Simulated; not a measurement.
# AlHCl (quartet): PBE, BLYP, r2SCAN, B97M-V, PBE0, B3LYP over vertical spin and charge gaps, def2-QZVPP

How well do these functionals follow the top wave-function level for AlHCl (quartet) over vertical spin and charge gaps?

The runs use an electronic-structure code, Gaussian basis; def2-QZVPP, all electrons in the functionals.

To be run: PBE, BLYP, r2SCAN, B97M-V, PBE0, B3LYP, at charge 0, quartet; charge 0, doublet; charge 0, sextet; charge 1, triplet; charge 1, quintet.

## Step 1: What is computed

The geometry is a PBE0/def2-TZVP stationary point (not a proven minimum).

3 atoms, charge 0, spin multiplicity 4.

Atoms are counted from 1 here; the program's logs count them from 0.

Bond lengths: Al1–Cl2 2.197 Å, Al1–H3 1.817 Å. Angles: Cl2–Al1–H3 63.0°.

No dispersion term is added; B97M-V holds VV10 nonlocal correlation. B3LYP takes the VWN-RPA correlation.

The geometry shown and the zero of energy belong to the point charge 0, quartet. The yardstick, UCCSD(T), and other wave-function levels (R restricted, U unrestricted, valence and pair active spaces) come from earlier runs.

## Step 2: PBE, charge 0, quartet

Input file in.yaml:

```yaml
crystal:
  periodic: [false, false, false]
  atoms:
    - {symbol: Al, position_ang: [0.000000, -0.050236, 1.239922]}
    - {symbol: Cl, position_ang: [0.000000, -0.006816, -0.956330]}
    - {symbol: H, position_ang: [0.000000, 1.584516, 0.446218]}
basis:
  gaussian: {orbitals: "def2-QZVPP.json"}
magnetization: {spin_polarized: true, initial_magnetization: 3}
hamiltonian: {xc: {name: PBE}}
output: {orbitals: {seedname: orbitals}}
```

Command:

```
$ dft run in.yaml --threads 1 --pin off --events-out ev --progress --plain --max-ram 2393MiB
```

Output (excerpt; [...] marks lines left out):

```text
Functional definition: PBE
  name "PBE"
  cite "Perdew, Burke & Ernzerhof, Phys. Rev. Lett. 77, 3865 (1996) doi:10.1103/PhysRevLett.77.3865"
  parent pbe
[...]
742 factors; their error is unknown
[...]
mean field -19124.32892456 eV, -702.8061250420 hartree, gradient 1.7e-5 eV, S^2 3.752810; 0 other end points of the search recorded, 0 dependent functions left out
reference -19124.32897141 eV, -702.8061267636 hartree; 17, 14 occupied and 153, 156 virtual orbitals, 742 factors
Total energy: -19124.32897141 eV, -702.8061267636 hartree
```

Wall time 4.7 s (1 thread of Arm Neoverse V1, shared host).

From the report: ⟨S²⟩ of the determinant 3.753 (pure quartet: 3.75).

## Step 3: PBE, charge 0, doublet

in.yaml: that of step 2 with these lines changed.

```diff
@@ -8,3 +8,3 @@
   gaussian: {orbitals: "def2-QZVPP.json"}
-magnetization: {spin_polarized: true, initial_magnetization: 3}
+magnetization: {spin_polarized: true, initial_magnetization: 1}
 hamiltonian: {xc: {name: PBE}}
```

Same command.

Output (excerpt; [...] marks lines left out):

```text
Functional definition: PBE
  name "PBE"
  cite "Perdew, Burke & Ernzerhof, Phys. Rev. Lett. 77, 3865 (1996) doi:10.1103/PhysRevLett.77.3865"
  parent pbe
[...]
742 factors; their error is unknown
[...]
mean field -19127.39326663 eV, -702.9187375358 hartree, gradient 1.7e-5 eV, S^2 0.762386; 0 other end points of the search recorded, 0 dependent functions left out
reference -19127.39330331 eV, -702.9187388839 hartree; 16, 15 occupied and 154, 155 virtual orbitals, 742 factors
Total energy: -19127.39330331 eV, -702.9187388839 hartree
```

Run time: 4.5 s. Hardware: 1 thread of Arm Neoverse V1, shared host.

From the report: ⟨S²⟩ of the determinant 0.762 (pure doublet: 0.75).

From charge 0, quartet: -70.7 kcal/mol.

## Step 4: PBE, charge 0, sextet

in.yaml: that of step 3 with these lines changed.

```diff
@@ -8,3 +8,3 @@
   gaussian: {orbitals: "def2-QZVPP.json"}
-magnetization: {spin_polarized: true, initial_magnetization: 1}
+magnetization: {spin_polarized: true, initial_magnetization: 5}
 hamiltonian: {xc: {name: PBE}}
```

Same command.

Output (excerpt; [...] marks lines left out):

```text
Functional definition: PBE
  name "PBE"
  cite "Perdew, Burke & Ernzerhof, Phys. Rev. Lett. 77, 3865 (1996) doi:10.1103/PhysRevLett.77.3865"
  parent pbe
[...]
742 factors; their error is unknown
[...]
mean field -19117.18501617 eV, -702.5435912508 hartree, gradient 6.9e-6 eV, S^2 8.754168; 4 other end points of the search recorded, 0 dependent functions left out
reference -19117.18505923 eV, -702.5435928334 hartree; 18, 13 occupied and 152, 157 virtual orbitals, 742 factors
Total energy: -19117.18505923 eV, -702.5435928334 hartree
```

Run time: 12 s. Hardware: 1 thread of Arm Neoverse V1, shared host; peak memory 0.34 GiB.

From the report: ⟨S²⟩ of the determinant 8.754 (pure sextet: 8.75).

From charge 0, quartet: +164.7 kcal/mol.

## Step 5: PBE, charge 1, triplet

in.yaml: that of step 4 with these lines changed.

```diff
@@ -8,3 +8,4 @@
   gaussian: {orbitals: "def2-QZVPP.json"}
-magnetization: {spin_polarized: true, initial_magnetization: 5}
+total_charge: 1
+magnetization: {spin_polarized: true, initial_magnetization: 2}
 hamiltonian: {xc: {name: PBE}}
```

The command is unchanged.

Output (excerpt; [...] marks lines left out):

```text
Functional definition: PBE
  name "PBE"
  cite "Perdew, Burke & Ernzerhof, Phys. Rev. Lett. 77, 3865 (1996) doi:10.1103/PhysRevLett.77.3865"
  parent pbe
[...]
742 factors; their error is unknown
[...]
mean field -19118.04203354 eV, -702.5750860584 hartree, gradient 7.7e-6 eV, S^2 2.004065; 3 other end points of the search recorded, 0 dependent functions left out
reference -19118.04207392 eV, -702.5750875422 hartree; 16, 14 occupied and 154, 156 virtual orbitals, 742 factors
Total energy: -19118.04207392 eV, -702.5750875422 hartree
```

Run time: 9.5 s. Hardware: 1 thread of Arm Neoverse V1, shared host; peak memory 0.29 GiB.

From the report: ⟨S²⟩ of the determinant 2.004 (pure triplet: 2.00).

From charge 0, quartet: +145.0 kcal/mol.

## Step 6: PBE, charge 1, quintet

in.yaml: that of step 5 with these lines changed.

```diff
@@ -9,3 +9,3 @@
 total_charge: 1
-magnetization: {spin_polarized: true, initial_magnetization: 2}
+magnetization: {spin_polarized: true, initial_magnetization: 4}
 hamiltonian: {xc: {name: PBE}}
```

Same command.

Output (excerpt; [...] marks lines left out):

```text
Functional definition: PBE
  name "PBE"
  cite "Perdew, Burke & Ernzerhof, Phys. Rev. Lett. 77, 3865 (1996) doi:10.1103/PhysRevLett.77.3865"
  parent pbe
[...]
742 factors; their error is unknown
[...]
mean field -19112.28250078 eV, -702.3634271334 hartree, gradient 9.7e-6 eV, S^2 6.004482; 4 other end points of the search recorded, 0 dependent functions left out
reference -19112.28255269 eV, -702.3634290409 hartree; 17, 13 occupied and 153, 157 virtual orbitals, 742 factors
Total energy: -19112.28255269 eV, -702.3634290409 hartree
```

Wall time 12 s (1 thread of Arm Neoverse V1, shared host); peak memory 0.32 GiB.

From the report: ⟨S²⟩ of the determinant 6.004 (pure quintet: 6.00).

From charge 0, quartet: +277.8 kcal/mol.

## Step 7: BLYP, charge 0, quartet

in.yaml: that of step 6 with these lines changed.

```diff
@@ -8,5 +8,3 @@
   gaussian: {orbitals: "def2-QZVPP.json"}
-total_charge: 1
-magnetization: {spin_polarized: true, initial_magnetization: 4}
-hamiltonian: {xc: {name: PBE}}
-output: {orbitals: {seedname: orbitals}}
+magnetization: {spin_polarized: true, initial_magnetization: 3}
+hamiltonian: {xc: {name: BLYP}}
```

The command is unchanged.

Output (excerpt; [...] marks lines left out):

```text
Functional definition: BLYP
  name "BLYP"
  cite "Becke, Phys. Rev. A 38, 3098 (1988) doi:10.1103/PhysRevA.38.3098"
  cite "Lee, Yang & Parr, Phys. Rev. B 37, 785 (1988) doi:10.1103/PhysRevB.37.785"
[...]
742 factors; their error is unknown
[...]
mean field -19133.10142241 eV, -703.1285083916 hartree, gradient 5.6e-5 eV, S^2 3.753203; 0 other end points of the search recorded, 0 dependent functions left out
reference -19133.10170190 eV, -703.1285186626 hartree; 17, 14 occupied and 153, 156 virtual orbitals, 742 factors
Total energy: -19133.10170190 eV, -703.1285186626 hartree
```

Run time: 5 s. Hardware: 1 thread of Arm Neoverse V1, shared host.

From the report: ⟨S²⟩ of the determinant 3.753 (pure quartet: 3.75).

## Step 8: BLYP, charge 0, doublet

in.yaml: that of step 7 with these lines changed.

```diff
@@ -8,3 +8,3 @@
   gaussian: {orbitals: "def2-QZVPP.json"}
-magnetization: {spin_polarized: true, initial_magnetization: 3}
+magnetization: {spin_polarized: true, initial_magnetization: 1}
 hamiltonian: {xc: {name: BLYP}}
```

Launched as before.

Output (excerpt; [...] marks lines left out):

```text
Functional definition: BLYP
  name "BLYP"
  cite "Becke, Phys. Rev. A 38, 3098 (1988) doi:10.1103/PhysRevA.38.3098"
  cite "Lee, Yang & Parr, Phys. Rev. B 37, 785 (1988) doi:10.1103/PhysRevB.37.785"
[...]
742 factors; their error is unknown
[...]
mean field -19136.39642744 eV, -703.2495975930 hartree, gradient 1.0e-5 eV, S^2 0.759856; 0 other end points of the search recorded, 0 dependent functions left out
reference -19136.39669268 eV, -703.2496073404 hartree; 16, 15 occupied and 154, 155 virtual orbitals, 742 factors
Total energy: -19136.39669268 eV, -703.2496073404 hartree
```

Wall time 4.8 s (1 thread of Arm Neoverse V1, shared host).

From the report: ⟨S²⟩ of the determinant 0.760 (pure doublet: 0.75).

From charge 0, quartet: -76.0 kcal/mol.

## Step 9: BLYP, charge 0, sextet

in.yaml: that of step 8 with these lines changed.

```diff
@@ -8,3 +8,3 @@
   gaussian: {orbitals: "def2-QZVPP.json"}
-magnetization: {spin_polarized: true, initial_magnetization: 1}
+magnetization: {spin_polarized: true, initial_magnetization: 5}
 hamiltonian: {xc: {name: BLYP}}
```

The command is unchanged.

Output (excerpt; [...] marks lines left out):

```text
Functional definition: BLYP
  name "BLYP"
  cite "Becke, Phys. Rev. A 38, 3098 (1988) doi:10.1103/PhysRevA.38.3098"
  cite "Lee, Yang & Parr, Phys. Rev. B 37, 785 (1988) doi:10.1103/PhysRevB.37.785"
[...]
742 factors; their error is unknown
[...]
mean field -19125.74981671 eV, -702.8583418651 hartree, gradient 6.6e-6 eV, S^2 8.753761; 4 other end points of the search recorded, 0 dependent functions left out
reference -19125.75007917 eV, -702.8583515104 hartree; 18, 13 occupied and 152, 157 virtual orbitals, 742 factors
Total energy: -19125.75007917 eV, -702.8583515104 hartree
```

It took 12 s on 1 thread of Arm Neoverse V1, shared host; peak memory 0.33 GiB.

From the report: ⟨S²⟩ of the determinant 8.754 (pure sextet: 8.75).

From charge 0, quartet: +169.5 kcal/mol.

## Step 10: BLYP, charge 1, triplet

in.yaml: that of step 9 with these lines changed.

```diff
@@ -8,3 +8,4 @@
   gaussian: {orbitals: "def2-QZVPP.json"}
-magnetization: {spin_polarized: true, initial_magnetization: 5}
+total_charge: 1
+magnetization: {spin_polarized: true, initial_magnetization: 2}
 hamiltonian: {xc: {name: BLYP}}
```

Launched as before.

Output (excerpt; [...] marks lines left out):

```text
Functional definition: BLYP
  name "BLYP"
  cite "Becke, Phys. Rev. A 38, 3098 (1988) doi:10.1103/PhysRevA.38.3098"
  cite "Lee, Yang & Parr, Phys. Rev. B 37, 785 (1988) doi:10.1103/PhysRevB.37.785"
[...]
742 factors; their error is unknown
[...]
mean field -19127.09842178 eV, -702.9079021875 hartree, gradient 1.2e-5 eV, S^2 2.004202; 3 other end points of the search recorded, 0 dependent functions left out
reference -19127.09870205 eV, -702.9079124873 hartree; 16, 14 occupied and 154, 156 virtual orbitals, 742 factors
Total energy: -19127.09870205 eV, -702.9079124873 hartree
```

Wall time 11 s (1 thread of Arm Neoverse V1, shared host); peak memory 0.29 GiB.

From the report: ⟨S²⟩ of the determinant 2.004 (pure triplet: 2.00).

From charge 0, quartet: +138.4 kcal/mol.

## Step 11: BLYP, charge 1, quintet

in.yaml: that of step 10 with these lines changed.

```diff
@@ -9,3 +9,3 @@
 total_charge: 1
-magnetization: {spin_polarized: true, initial_magnetization: 2}
+magnetization: {spin_polarized: true, initial_magnetization: 4}
 hamiltonian: {xc: {name: BLYP}}
```

Same command.

Output (excerpt; [...] marks lines left out):

```text
Functional definition: BLYP
  name "BLYP"
  cite "Becke, Phys. Rev. A 38, 3098 (1988) doi:10.1103/PhysRevA.38.3098"
  cite "Lee, Yang & Parr, Phys. Rev. B 37, 785 (1988) doi:10.1103/PhysRevB.37.785"
[...]
742 factors; their error is unknown
[...]
mean field -19121.14279308 eV, -702.6890368696 hartree, gradient 1.8e-5 eV, S^2 6.004103; 4 other end points of the search recorded, 0 dependent functions left out
reference -19121.14308854 eV, -702.6890477274 hartree; 17, 13 occupied and 153, 157 virtual orbitals, 742 factors
Total energy: -19121.14308854 eV, -702.6890477274 hartree
```

It took 12 s on 1 thread of Arm Neoverse V1, shared host; peak memory 0.31 GiB.

From the report: ⟨S²⟩ of the determinant 6.004 (pure quintet: 6.00).

From charge 0, quartet: +275.8 kcal/mol.

## Step 12: r2SCAN, charge 0, quartet

in.yaml: that of step 11 with these lines changed.

```diff
@@ -8,4 +8,3 @@
   gaussian: {orbitals: "def2-QZVPP.json"}
-total_charge: 1
-magnetization: {spin_polarized: true, initial_magnetization: 4}
-hamiltonian: {xc: {name: BLYP}}
+magnetization: {spin_polarized: true, initial_magnetization: 3}
+hamiltonian: {xc: {name: r2SCAN}}
```

Launched as before.

Output (excerpt; [...] marks lines left out):

```text
Functional definition: r2SCAN
  name "r2SCAN"
  cite "Furness, Kaplan, Ning, Perdew & Sun, J. Phys. Chem. Lett. 11, 8208 (2020) doi:10.1021/acs.jpclett.0c02405"
  cite "Furness, Kaplan, Ning, Perdew & Sun, J. Phys. Chem. Lett. 11, 9248 (2020) doi:10.1021/acs.jpclett.0c03077"
  parent r2scan
[...]
742 factors; their error is unknown
[...]
mean field -19131.73060399 eV, -703.0781317438 hartree, gradient 3.8e-5 eV, S^2 3.756605; 0 other end points of the search recorded, 0 dependent functions left out
reference -19131.73062537 eV, -703.0781325297 hartree; 17, 14 occupied and 153, 156 virtual orbitals, 742 factors
Total energy: -19131.73062537 eV, -703.0781325297 hartree
```

Wall time 12 s (1 thread of Arm Neoverse V1, shared host).

From the report: ⟨S²⟩ of the determinant 3.757 (pure quartet: 3.75).

## Step 13: r2SCAN, charge 0, doublet

in.yaml: that of step 12 with these lines changed.

```diff
@@ -8,3 +8,3 @@
   gaussian: {orbitals: "def2-QZVPP.json"}
-magnetization: {spin_polarized: true, initial_magnetization: 3}
+magnetization: {spin_polarized: true, initial_magnetization: 1}
 hamiltonian: {xc: {name: r2SCAN}}
```

The command is unchanged.

Output (excerpt; [...] marks lines left out):

```text
Functional definition: r2SCAN
  name "r2SCAN"
  cite "Furness, Kaplan, Ning, Perdew & Sun, J. Phys. Chem. Lett. 11, 8208 (2020) doi:10.1021/acs.jpclett.0c02405"
  cite "Furness, Kaplan, Ning, Perdew & Sun, J. Phys. Chem. Lett. 11, 9248 (2020) doi:10.1021/acs.jpclett.0c03077"
  parent r2scan
[...]
742 factors; their error is unknown
[...]
mean field -19134.54312580 eV, -703.1814900139 hartree, gradient 3.0e-5 eV, S^2 0.783572; 0 other end points of the search recorded, 0 dependent functions left out
reference -19134.54314178 eV, -703.1814906012 hartree; 16, 15 occupied and 154, 155 virtual orbitals, 742 factors
Total energy: -19134.54314178 eV, -703.1814906012 hartree
```

Wall time 12 s (1 thread of Arm Neoverse V1, shared host).

From the report: ⟨S²⟩ of the determinant 0.784 (pure doublet: 0.75).

From charge 0, quartet: -64.9 kcal/mol.

## Step 14: r2SCAN, charge 0, sextet

in.yaml: that of step 13 with these lines changed.

```diff
@@ -8,3 +8,3 @@
   gaussian: {orbitals: "def2-QZVPP.json"}
-magnetization: {spin_polarized: true, initial_magnetization: 1}
+magnetization: {spin_polarized: true, initial_magnetization: 5}
 hamiltonian: {xc: {name: r2SCAN}}
```

The command is unchanged.

Output (excerpt; [...] marks lines left out):

```text
Functional definition: r2SCAN
  name "r2SCAN"
  cite "Furness, Kaplan, Ning, Perdew & Sun, J. Phys. Chem. Lett. 11, 8208 (2020) doi:10.1021/acs.jpclett.0c02405"
  cite "Furness, Kaplan, Ning, Perdew & Sun, J. Phys. Chem. Lett. 11, 9248 (2020) doi:10.1021/acs.jpclett.0c03077"
  parent r2scan
[...]
742 factors; their error is unknown
[...]
mean field -19124.66803825 eV, -702.8185872402 hartree, gradient 9.5e-6 eV, S^2 8.758416; 4 other end points of the search recorded, 0 dependent functions left out
reference -19124.66805990 eV, -702.8185880356 hartree; 18, 13 occupied and 152, 157 virtual orbitals, 742 factors
Total energy: -19124.66805990 eV, -702.8185880356 hartree
```

Wall time 35 s (1 thread of Arm Neoverse V1, shared host); peak memory 0.37 GiB.

From the report: ⟨S²⟩ of the determinant 8.758 (pure sextet: 8.75).

From charge 0, quartet: +162.9 kcal/mol.

## Step 15: r2SCAN, charge 1, triplet

in.yaml: that of step 14 with these lines changed.

```diff
@@ -8,3 +8,4 @@
   gaussian: {orbitals: "def2-QZVPP.json"}
-magnetization: {spin_polarized: true, initial_magnetization: 5}
+total_charge: 1
+magnetization: {spin_polarized: true, initial_magnetization: 2}
 hamiltonian: {xc: {name: r2SCAN}}
```

Same command.

Output (excerpt; [...] marks lines left out):

```text
Functional definition: r2SCAN
  name "r2SCAN"
  cite "Furness, Kaplan, Ning, Perdew & Sun, J. Phys. Chem. Lett. 11, 8208 (2020) doi:10.1021/acs.jpclett.0c02405"
  cite "Furness, Kaplan, Ning, Perdew & Sun, J. Phys. Chem. Lett. 11, 9248 (2020) doi:10.1021/acs.jpclett.0c03077"
  parent r2scan
[...]
742 factors; their error is unknown
[...]
mean field -19125.32047783 eV, -702.8425639525 hartree, gradient 7.7e-5 eV, S^2 2.009124; 0 other end points of the search recorded, 0 dependent functions left out
reference -19125.32049164 eV, -702.8425644598 hartree; 16, 14 occupied and 154, 156 virtual orbitals, 742 factors
Total energy: -19125.32049164 eV, -702.8425644598 hartree
```

Run time: 11 s. Hardware: 1 thread of Arm Neoverse V1, shared host.

From the report: ⟨S²⟩ of the determinant 2.009 (pure triplet: 2.00).

From charge 0, quartet: +147.8 kcal/mol.

## Step 16: r2SCAN, charge 1, quintet

in.yaml: that of step 15 with these lines changed.

```diff
@@ -9,3 +9,3 @@
 total_charge: 1
-magnetization: {spin_polarized: true, initial_magnetization: 2}
+magnetization: {spin_polarized: true, initial_magnetization: 4}
 hamiltonian: {xc: {name: r2SCAN}}
```

Launched as before.

Output (excerpt; [...] marks lines left out):

```text
Functional definition: r2SCAN
  name "r2SCAN"
  cite "Furness, Kaplan, Ning, Perdew & Sun, J. Phys. Chem. Lett. 11, 8208 (2020) doi:10.1021/acs.jpclett.0c02405"
  cite "Furness, Kaplan, Ning, Perdew & Sun, J. Phys. Chem. Lett. 11, 9248 (2020) doi:10.1021/acs.jpclett.0c03077"
  parent r2scan
[...]
742 factors; their error is unknown
[...]
mean field -19119.75778833 eV, -702.6381388837 hartree, gradient 1.9e-5 eV, S^2 6.009041; 4 other end points of the search recorded, 0 dependent functions left out
reference -19119.75780809 eV, -702.6381396101 hartree; 17, 13 occupied and 153, 157 virtual orbitals, 742 factors
Total energy: -19119.75780809 eV, -702.6381396101 hartree
```

Run time: 26 s. Hardware: 1 thread of Arm Neoverse V1, shared host; peak memory 0.34 GiB.

From the report: ⟨S²⟩ of the determinant 6.009 (pure quintet: 6.00).

From charge 0, quartet: +276.1 kcal/mol.

## Step 17: B97M-V, charge 0, quartet

in.yaml: that of step 16 with these lines changed.

```diff
@@ -8,4 +8,3 @@
   gaussian: {orbitals: "def2-QZVPP.json"}
-total_charge: 1
-magnetization: {spin_polarized: true, initial_magnetization: 4}
-hamiltonian: {xc: {name: r2SCAN}}
+magnetization: {spin_polarized: true, initial_magnetization: 3}
+hamiltonian: {xc: {name: B97M-V}}
```

The command is unchanged.

Output (excerpt; [...] marks lines left out):

```text
Functional definition: B97M-V
  name "B97M-V"
  cite "Mardirossian & Head-Gordon, J. Chem. Phys. 142, 074111 (2015) doi:10.1063/1.4907719"
  cite "Becke, J. Chem. Phys. 107, 8554 (1997) doi:10.1063/1.475007"
  cite "Vydrov & Van Voorhis, J. Chem. Phys. 133, 244103 (2010) doi:10.1063/1.3521275"
  # Of w^i u^j: cxij and so on, Table III.
[...]
  gx(w, u) = cx00 + cx01*u + cx02*u^2 + (cx10 + cx11*u)*w
[...]
  gos(w, u) = cos00 + cos01*u + cos03*u^3 + cos10*w + cos32*w^3*u^2
[...]
      + integral(e_c_pw_mod_opposite_spin*gos(b97_w_opposite, b97_u_opposite)) + vv10(b, c)
742 factors; their error is unknown
[...]
mean field -19127.92488116 eV, -702.9382740094 hartree, gradient 7.9e-5 eV, S^2 3.754296; 0 other end points of the search recorded, 0 dependent functions left out
reference -19127.92494615 eV, -702.9382763979 hartree; 17, 14 occupied and 153, 156 virtual orbitals, 742 factors
Total energy: -19127.92494615 eV, -702.9382763979 hartree
```

It took 19 s on 1 thread of Arm Neoverse V1, shared host; peak memory 0.28 GiB.

From the report: ⟨S²⟩ of the determinant 3.754 (pure quartet: 3.75).

## Step 18: B97M-V, charge 0, doublet

in.yaml: that of step 17 with these lines changed.

```diff
@@ -8,3 +8,3 @@
   gaussian: {orbitals: "def2-QZVPP.json"}
-magnetization: {spin_polarized: true, initial_magnetization: 3}
+magnetization: {spin_polarized: true, initial_magnetization: 1}
 hamiltonian: {xc: {name: B97M-V}}
```

The command is unchanged.

Output (excerpt; [...] marks lines left out):

```text
Functional definition: B97M-V
  name "B97M-V"
  cite "Mardirossian & Head-Gordon, J. Chem. Phys. 142, 074111 (2015) doi:10.1063/1.4907719"
  cite "Becke, J. Chem. Phys. 107, 8554 (1997) doi:10.1063/1.475007"
  cite "Vydrov & Van Voorhis, J. Chem. Phys. 133, 244103 (2010) doi:10.1063/1.3521275"
  # Of w^i u^j: cxij and so on, Table III.
[...]
  gx(w, u) = cx00 + cx01*u + cx02*u^2 + (cx10 + cx11*u)*w
[...]
  gos(w, u) = cos00 + cos01*u + cos03*u^3 + cos10*w + cos32*w^3*u^2
[...]
      + integral(e_c_pw_mod_opposite_spin*gos(b97_w_opposite, b97_u_opposite)) + vv10(b, c)
742 factors; their error is unknown
[...]
mean field -19131.23844595 eV, -703.0600452693 hartree, gradient 7.6e-5 eV, S^2 0.764386; 0 other end points of the search recorded, 0 dependent functions left out
reference -19131.23850026 eV, -703.0600472652 hartree; 16, 15 occupied and 154, 155 virtual orbitals, 742 factors
Total energy: -19131.23850026 eV, -703.0600472652 hartree
```

It took 20 s on 1 thread of Arm Neoverse V1, shared host; peak memory 0.28 GiB.

From the report: ⟨S²⟩ of the determinant 0.764 (pure doublet: 0.75).

From charge 0, quartet: -76.4 kcal/mol.

(Part 1 of 2 ends here.)
